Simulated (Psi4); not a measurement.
# HF/6-31G(d,p) (density fitting, Cartesian functions) run of HCl (hydrogen chloride)

Aim: the energy change on altering one bond length of HCl (hydrogen chloride) at HF/6-31G** (density fitting, Cartesian functions), from 2 runs. 

The calculation is run with Psi4 1.11.

10 further runs of the same task are left out: 4 that didn't finish, 6 set aside as unsound or not needed.

**Measured values to compare with.**

NIST CCCBDB quotes, for the gas: mean polarisability 16.97 bohr³.

The results are compared with them further down.

### Step 1. The system as given

HCl: 2 atoms, total charge 0, spin state singlet. As SMILES, `Cl`. Geometry: relaxed at PBE0-D4/def2-TZVP.

Bond lengths: Cl1–H2 1.279 Å.

### Step 2. The polarisability at HF/6-31G(d,p) (density fitting, Cartesian functions)

The input, clh.in:

```
memory 1600 MB

molecule mol {
  Cl     0.546000    -0.178500     0.280800
  H     -0.546000     0.178500    -0.280800
  units angstrom
}

set {
  basis    6-31G**
  scf_type df
}

e_tot, wfn = properties("scf", properties=['dipole_polarizabilities'], return_wfn=True)
```

Command:

```console
psi4 -i clh.in -o clh.out -n 1
```

clh.out:

```text
[...]
  Running in c2v symmetry.
[...]
  Nuclear repulsion =    7.034776949773979
[...]
  Multiplicity = 1
[...]
  Nalpha       = 9
  Nbeta        = 9
[...]
    Number of basis functions: 24
[...]
   @DF-RHF iter   1:  -460.04474623744551   -1.44020e-01   1.13824e-02 DIIS/ADIIS
[...]
   @DF-RHF iter   7:  -460.06607816511172   -4.54781e-09   6.09266e-07 DIIS
[...]
    Orbital Energies [Eh]
    ---------------------
    Doubly Occupied:
       1A1  -104.837852     2A1   -10.571196     3A1    -8.040827
       1B2    -8.037192     1B1    -8.037192     4A1    -1.117219
       5A1    -0.624183     2B1    -0.474981     2B2    -0.474981
[...]
  @DF-RHF Final Energy:  -460.06607816511172
   => Energetics <=
    Nuclear Repulsion Energy =              7.0347769497739794
    One-Electron Energy =                -649.7704727394948350
    Two-Electron Energy =                 182.6696176246090886
    Total Energy =                       -460.0660781651117190
[...]
 Multipole Moments:
 ------------------------------------------------------------------------------------
     Multipole            Electronic (a.u.)      Nuclear  (a.u.)        Total (a.u.)
 ------------------------------------------------------------------------------------
 L = 1.  Multiply by 2.5417464519 to convert [e a0] to [Debye]
 Dipole X            :          0.0000000            0.0000000            0.0000000
 Dipole Y            :          0.0000000            0.0000000            0.0000000
 Dipole Z            :          0.6143792           -1.1980385           -0.5836593
 Magnitude           :                                                    0.5836593
[...]
```

Run time: 2.7 s. Hardware: 1 thread of Intel Xeon Platinum 8259CL at 2.50GHz (Skylake/Cascade Lake), shared host; peak memory 0.19 GiB.

### Step 3. The distorted shape

The input, clh.inp:

```
memory 1600 MB

molecule {
  0 1
  Cl     3.09539974    -1.01195779     1.59192041
  H     -1.03179046     0.33731611    -0.53063510
  units au
}

set reference rhf
set scf_type df

properties("hf/6-31G**", properties=['dipole_polarizabilities'])
```

Command:

```console
psi4 -n 1 clh.inp clh.out
```

clh.out:

```text
[...]
  Running in c2v symmetry.
[...]
  Nuclear repulsion =    3.517364107972738
[...]
  Multiplicity = 1
[...]
  Nalpha       = 9
  Nbeta        = 9
[...]
    Number of basis functions: 24
[...]
   @DF-RHF iter   1:  -459.73999739004284   -2.89102e-01   1.79115e-02 DIIS/ADIIS
[...]
   @DF-RHF iter   8:  -459.86035303317857   -1.43029e-09   4.33166e-07 DIIS
[...]
    Orbital Energies [Eh]
    ---------------------
    Doubly Occupied:
       1A1  -104.847308     2A1   -10.572339     3A1    -8.041357
       1B1    -8.037724     1B2    -8.037724     4A1    -1.037819
       2B1    -0.453501     2B2    -0.453501     5A1    -0.423439
[...]
  @DF-RHF Final Energy:  -459.86035303317857
   => Energetics <=
    Nuclear Repulsion Energy =              3.5173641079727376
    One-Electron Energy =                -642.9459333971243495
    Two-Electron Energy =                 179.5682162559730557
    Total Energy =                       -459.8603530331785123
[...]
 Multipole Moments:
 ------------------------------------------------------------------------------------
     Multipole            Electronic (a.u.)      Nuclear  (a.u.)        Total (a.u.)
 ------------------------------------------------------------------------------------
 L = 1.  Multiply by 2.5417464519 to convert [e a0] to [Debye]
 Dipole X            :          0.0000000           -0.0000000           -0.0000000
 Dipole Y            :          0.0000000           -0.0000000           -0.0000000
 Dipole Z            :          1.2069922           -2.3960937           -1.1891014
 Magnitude           :                                                    1.1891014
[...]
```

Wall time 3.3 s (1 thread of Intel Xeon Platinum 8259CL at 2.50GHz (Skylake/Cascade Lake), shared host); peak memory 0.18 GiB.

### Step 4. Summary of results

Level: HF/6-31G** (density fitting, Cartesian functions).

| quantity | value |
| --- | --- |
| first shape: total energy | -460.06608 Eh |
| first shape: dipole moment | 1.48 D |
| first shape: HOMO energy | -12.92 eV |
| first shape: LUMO energy | 4.57 eV |
| first shape: HOMO–LUMO gap | 17.49 eV |
| first shape: mean static polarisability | 8.5 bohr³ |
| distorted shape: total energy | -459.86035 Eh |
| distorted shape: dipole moment | 3.02 D |
| distorted shape: HOMO energy | -11.52 eV |
| distorted shape: LUMO energy | -3.11 eV |
| distorted shape: HOMO–LUMO gap | 8.41 eV |
| distorted shape: mean static polarisability | 26.4 bohr³ |
| energy change with the Cl1–H2 bond stretched from 1.279 to 2.558 Å | 5.598 eV |

In words: One bond (distorted shape) is far stretched, which a spin-restricted single reference describes badly; a broken-symmetry solution may lie lower. With the Cl1–H2 bond stretched from 1.279 to 2.558 Å the energy rises by 5.60 eV (129 kcal/mol). The first shape isn't relaxed at this level, so the change isn't measured from a minimum. A restricted reference can't describe the breaking bond well at this length. Experiment gives 17.0 bohr³ for the mean polarisability (NIST CCCBDB), so the computed value is 8.4 bohr³ (50 %) too low.
